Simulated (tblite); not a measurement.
# nitrosyl chloride: calculation against experiment

**The experiment to reproduce.**

CRC Handbook of Chemistry and Physics lists, for the gas at 298.15 K: standard entropy 261.7 J/(mol K).

How close the calculation comes is told at the end.

Compound: nitrosyl chloride, ClNO.
Numbering: `[O:1]=[N:2][Cl:3]`

Geometry (PBE0-D3(BJ)/def2-SVP, Å), atoms numbered from 1 in this order:
```xyz
3
ClNO angstrom
O     -0.3914    0.7201   -0.8508
N     -0.5232    0.2467    0.1671
Cl     0.9269   -0.9716    0.6728
```

GFN2-xTB wavenumbers (cm⁻¹, harmonic, unscaled, at the method's own geometry): 441, 651, 1712. Point group Cs, symmetry number 1. Entropy at 298.15 K and 1 bar in J/(mol K): translation 160.9, rotation 92.1, vibration 5.0.

**Comparison with experiment**

**Standard entropy at 298.15 K.** Measured: 261.7 J/(mol K) (298.15 K; CRC Handbook of Chemistry and Physics).

```csv
level,computed (J/(mol K)),computed − measured (J/(mol K)),% (from the printed values)
"GFN2-xTB, rigid rotor and harmonic oscillator",258.0,-3.7,-1
```

Ideal gas at 1 bar, most abundant isotopes; table values of this kind come from calorimetry or from spectroscopic constants.

The geometry is computed, not the measured one. Where a level misses, the cause wasn't examined.

Run time: the GFN2-xTB harmonic vibrations run behind this (3 atoms in its input) took 0.03 s (wall time) on one thread of Arm Neoverse V1, with a peak memory of 0.17 GiB. The host was shared with other jobs.
